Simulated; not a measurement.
In the unnamed program at the r²SCAN level (PAW), SrVO3 in the cubic perovskite structure (Pm-3m) relaxes to a = 3.841 Å. Sr has 12 nearest neighbours from 2.72 Å (cuboctahedral); V has 6 nearest neighbours from 1.92 Å (octahedral). Against the elements it lies at -3.01 eV/atom, with no fitted shifts.

Electronic character: metallic (no gap). The magnetic state found is ferromagnetic. The net moment is 0.20 μB per atom.

An equation-of-state fit gives a bulk modulus of 191 GPa. The relaxed-ion elastic constants in GPa are C11 = 322, C12 = 132, C44 = 126. The elastic constants imply a Debye temperature near 668 K. Bader charges are Sr +1.63, V +2.18, O -1.27 e.

Measured, for comparison: a (Å) 3.842 [temperature not stated; as given in Samuel D. Marks, Lin Lin, Peng Zuo et al., Physical Review Materials (2021), arXiv:2103.05797] against 3.841. The calculation is for a static lattice.

The cell was relaxed with r²SCAN under the symmetry of its start. Spin order of the final state: ferromagnetic, chosen from 3 collinear starts compared on coarse meshes (ties went to the first, and starts can fall back to one state), not a proven ground state. Other orbital occupations within this spin state were not tried. No Hubbard U is applied. The compound may be a true metal, but semilocal functionals without U, or a wrong spin order, can also close a gap. As this level gives no gap, shear constants depend on the k-mesh and smearing (Fermi–Dirac, 0.1 eV here). The references are the lowest solids computed at this level, not always the standard phases (solids in place of the gases). Scalar-relativistic: spin–orbit coupling is off unless named, which matters more the heavier the elements.

Potentials: the later of the program's two PAW sets.
